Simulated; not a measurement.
# BH4+ (triplet): from Hartree-Fock to the top rungs at scale of all distances = 1.140, cc-pVDZ, part 2 of 2

Gaussian basis; cc-pVDZ, core rule «outside noble gas», up to 1 orbitals frozen.

### 11 CASSCF and MRCISD+Q, 6 electrons in 8 orbitals

Input file in.yaml:

```yaml
crystal:
  periodic: [false, false, false]
  atoms:
    - {symbol: B, position_ang: [0.000000, 0.000000, 0.000000]}
    - {symbol: H, position_ang: [0.538621, 0.554376, 1.205327]}
    - {symbol: H, position_ang: [-0.553801, -0.536808, 1.206400]}
    - {symbol: H, position_ang: [-0.537981, 0.537398, -1.213276]}
    - {symbol: H, position_ang: [0.553161, -0.554967, -1.198450]}
basis:
  gaussian: {orbitals: cc-pVDZ}
total_charge: 1
magnetization: {spin_polarized: false, initial_magnetization: 2}
correlation: {method: fic_mrcisd_q, electrons: outside_noble_gas, active_space: {window: {electrons: 6, orbitals: 8}, shells: [{species: B, l: s, shell: 2}, {species: B, l: p, shell: 2}, {species: H, l: s, shell: 1}]}}
```

Started as:

```bash
> dft run in.yaml --threads 1 --pin off --events-out ev --progress --plain --max-ram 2393MiB
```

Log:

```text
Functional definition: HF
  name "HF"
  cite "Fock, Z. Phys. 61, 126 (1930) doi:10.1007/BF01340294"
  parent pbe
  exchange = exact_x
  correlation = 0
640 factors; integrals over basis functions are off by at most 1.4e-7 eV
mean field evaluation 1: about -719.3744 eV, gradient 9.8e0 eV
mean field evaluation 2: about -719.3750 eV, gradient 9.8e0 eV
mean field evaluation 4: about -719.9262 eV, gradient 4.8e-1 eV
mean field evaluation 8: about -719.9278 eV, gradient 6.8e-5 eV
mean field -719.92782483 eV, -26.4568595778 hartree, gradient 1.7e-6 eV, S^2 2.000000; 0 other end points of the search recorded, 0 dependent functions left out
reference -719.92782483 eV, -26.4568595778 hartree; 5, 3 occupied and 29, 31 virtual orbitals, 640 factors
state -721.66209593 eV, -26.5205928654 hartree
contracted CI cycle   1: correlation 0.00000000 eV, 0.0000000000 hartree, residual 9.59e0 eV
contracted CI cycle   2: correlation -1.50441312 eV, -0.0552861624 hartree, residual 1.90e0 eV
contracted CI cycle   3: correlation -1.55618094 eV, -0.0571885948 hartree, residual 3.63e-1 eV
contracted CI cycle   4: correlation -1.55806112 eV, -0.0572576901 hartree, residual 6.93e-2 eV
contracted CI cycle   5: correlation -1.55812854 eV, -0.0572601676 hartree, residual 1.39e-2 eV
contracted CI cycle   6: correlation -1.55813121 eV, -0.0572602660 hartree, residual 2.88e-3 eV
contracted CI cycle   7: correlation -1.55813133 eV, -0.0572602701 hartree, residual 5.81e-4 eV
state -721.66209593 eV, -26.5205928654 hartree; corrected -723.26811041 eV, -26.5796128089 hartree
Total energy: -723.26811041 eV, -26.5796128089 hartree
Checks for a lower state left out: starts, orbital_swaps
```

Wall time 2 s (1 thread of Arm Neoverse V2, shared host).

From the report: 776 determinants; active occupations 1.96, 1.95, 1.00, 1.00, 0.04, 0.02, 0.02, 0.02.

### 12 CASSCF and NEVPT2, 6 electrons in 8 orbitals

in.yaml: that of step 11 with these lines changed.

```diff
@@ -12,2 +12,2 @@
 magnetization: {spin_polarized: false, initial_magnetization: 2}
-correlation: {method: fic_mrcisd_q, electrons: outside_noble_gas, active_space: {window: {electrons: 6, orbitals: 8}, shells: [{species: B, l: s, shell: 2}, {species: B, l: p, shell: 2}, {species: H, l: s, shell: 1}]}}
+correlation: {method: sc_nevpt2, electrons: outside_noble_gas, active_space: {window: {electrons: 6, orbitals: 8}, shells: [{species: B, l: s, shell: 2}, {species: B, l: p, shell: 2}, {species: H, l: s, shell: 1}]}}
```

Launched as before.

Log:

```text
Functional definition: HF
  name "HF"
  cite "Fock, Z. Phys. 61, 126 (1930) doi:10.1007/BF01340294"
  parent pbe
  exchange = exact_x
  correlation = 0
640 factors; integrals over basis functions are off by at most 1.4e-7 eV
mean field evaluation 1: about -719.3744 eV, gradient 9.8e0 eV
mean field evaluation 2: about -719.3750 eV, gradient 9.8e0 eV
mean field evaluation 4: about -719.9262 eV, gradient 4.8e-1 eV
mean field evaluation 8: about -719.9278 eV, gradient 6.8e-5 eV
mean field -719.92782483 eV, -26.4568595778 hartree, gradient 1.7e-6 eV, S^2 2.000000; 0 other end points of the search recorded, 0 dependent functions left out
reference -719.92782483 eV, -26.4568595778 hartree; 5, 3 occupied and 29, 31 virtual orbitals, 640 factors
state -721.66209593 eV, -26.5205928654 hartree
state -721.66209593 eV, -26.5205928654 hartree; corrected -722.86951925 eV, -26.5649648538 hartree
Total energy: -722.86951925 eV, -26.5649648538 hartree
Checks for a lower state left out: starts, orbital_swaps
```

Run time: 1.4 s. Hardware: 1 thread of Arm Neoverse V2, shared host.

From the report: 776 determinants; active occupations 1.96, 1.95, 1.00, 1.00, 0.04, 0.02, 0.02, 0.02.

### 13 Full CI

in.yaml: that of step 12 with these lines changed.

```diff
@@ -12,2 +12,2 @@
 magnetization: {spin_polarized: false, initial_magnetization: 2}
-correlation: {method: sc_nevpt2, electrons: outside_noble_gas, active_space: {window: {electrons: 6, orbitals: 8}, shells: [{species: B, l: s, shell: 2}, {species: B, l: p, shell: 2}, {species: H, l: s, shell: 1}]}}
+correlation: {method: fci, electrons: outside_noble_gas}
```

The command is unchanged.

Log:

```text
Functional definition: HF
  name "HF"
  cite "Fock, Z. Phys. 61, 126 (1930) doi:10.1007/BF01340294"
  parent pbe
  exchange = exact_x
  correlation = 0
640 factors; integrals over basis functions are off by at most 1.4e-7 eV
mean field evaluation 1: about -719.3744 eV, gradient 9.8e0 eV
mean field evaluation 2: about -719.3750 eV, gradient 9.8e0 eV
mean field evaluation 4: about -719.9262 eV, gradient 4.8e-1 eV
mean field evaluation 8: about -719.9278 eV, gradient 6.8e-5 eV
mean field -719.92782483 eV, -26.4568595778 hartree, gradient 1.7e-6 eV, S^2 2.000000; 0 other end points of the search recorded, 0 dependent functions left out
mean field evaluation 16: about -720.0861 eV, gradient 2.7e-1 eV
1 core orbitals not correlated: weight in the atoms' cores, before any rotation towards them, 1.000 or more for the frozen orbitals, at most 0.000 for the correlated occupied ones
reference -719.92782483 eV, -26.4568595778 hartree; 4, 2 occupied and 29, 31 virtual orbitals, 640 factors
state -723.28205911 eV, -26.5801254140 hartree
Total energy: -723.28205911 eV, -26.5801254140 hartree
```

Run time: 46 s. Hardware: 1 thread of Arm Neoverse V2, shared host; peak memory 0.8 GiB.

From the report: 7,441,080 determinants, symmetry A2.

### 14 Natural occupations

Natural occupations of the FCI state about the gap (report; correlated orbitals 1 to 10): 1.950, 1.935, 0.989, 0.989, 0.031, 0.022, 0.022, 0.019, 0.007, 0.007. The count of effectively unpaired electrons, Σ n²(2 − n)², is 2.03; a single determinant of this spin has 2.

### 15 All levels against the top one

The yardstick is full CI for this spin, exact in this basis with these frozen cores. Rows without a time come out of other runs: HF, MP2 and CCSD of CCSD(T), CCSDT of CCSDT(Q), CASSCF and MRCISD of the multireference runs. The times of RCCSD(T), UCCSD(T) include forces.

Differences are taken before rounding.

| method | energy from the lowest RHF (meV) | from FCI (meV) | time |
| --- | --- | --- | --- |
| RHF | 0.0 | +3354.2 |  |
| UHF | -160.6 | +3193.6 |  |
| RMP2 | -2576.5 | +777.8 |  |
| UMP2 | -2542.3 | +811.9 |  |
| CISD | -3172.4 | +181.8 | 0.54 s |
| RCCSD | -3257.3 | +96.9 |  |
| UCCSD | -3261.4 | +92.8 |  |
| RCCSD(T) | -3331.4 | +22.9 | 0.72 s |
| UCCSD(T) | -3331.6 | +22.6 | 0.72 s |
| BCCD(T) | -3331.1 | +23.1 | 0.39 s |
| RCCSDT | -3352.5 | +1.8 |  |
| UCCSDT | -3352.9 | +1.3 |  |
| RCCSDT(Q) | -3354.0 | +0.2 | 2.6 s |
| UCCSDT(Q) | -3354.4 | -0.2 | 2.6 s |
| CASSCF pair | -380.1 | +2974.1 |  |
| NEVPT2 pair | -2576.9 | +777.4 | 0.3 s |
| MRCISD pair | -3180.0 | +174.3 |  |
| MRCISD+Q pair | -3361.3 | -7.1 | 0.51 s |
| CASSCF valence | -1734.3 | +1620.0 |  |
| NEVPT2 valence | -2941.7 | +412.5 | 1.4 s |
| MRCISD valence | -3292.4 | +61.8 |  |
| MRCISD+Q valence | -3340.3 | +13.9 | 2 s |
| FCI | -3354.2 | 0 | 46 s |

Among the levels timed on like hardware and quicker than the yardstick, those that no quicker one beats, quickest first: NEVPT2 pair (0.3 s, +777.4 meV); BCCD(T) (0.39 s, +23.1 meV); MRCISD+Q pair (0.51 s, -7.1 meV); UCCSDT(Q) (2.6 s, -0.2 meV). Runs this short are mostly start-up, so their order is noise.

### 16 Outcome

The summary covers parts 1 to 2.

| quantity | value |
| --- | --- |
| FCI below the RHF energy | -3.3542 eV |
| RMP2 from FCI | +777.8 meV |
| UMP2 from FCI | +811.9 meV |
| RCCSD from FCI | +96.9 meV |
| RCCSD(T) from FCI | +22.9 meV |
| UCCSD(T) from FCI | +22.6 meV |
| RCCSDT(Q) from FCI | +0.2 meV |
| UCCSDT(Q) from FCI | -0.2 meV |
| NEVPT2 pair from FCI | +777.4 meV |
| MRCISD+Q pair from FCI | -7.1 meV |
| NEVPT2 valence from FCI | +412.5 meV |
| levels within 1 kcal/mol (43 meV) | RCCSD(T), UCCSD(T), BCCD(T), RCCSDT, UCCSDT, RCCSDT(Q), UCCSDT(Q), MRCISD+Q pair, MRCISD+Q valence |
| T1 diagnostic | 0.018 |
| effectively unpaired electrons | 2.03 |

In words: RCCSD(T) misses by +22.9 meV, 0.7 % of the correlation energy. MRCISD+Q pair falls below full CI: the +Q correction isn't variational, and the cores differ from full CI's. One determinant dominates. Of the multireference levels listed MRCISD+Q pair comes nearest in total energy (-7.1 meV), which doesn't show that its space is the better one. These misses are within one basis, not against nature; the frozen cores of restricted and unrestricted runs differ, which can shift their rows.
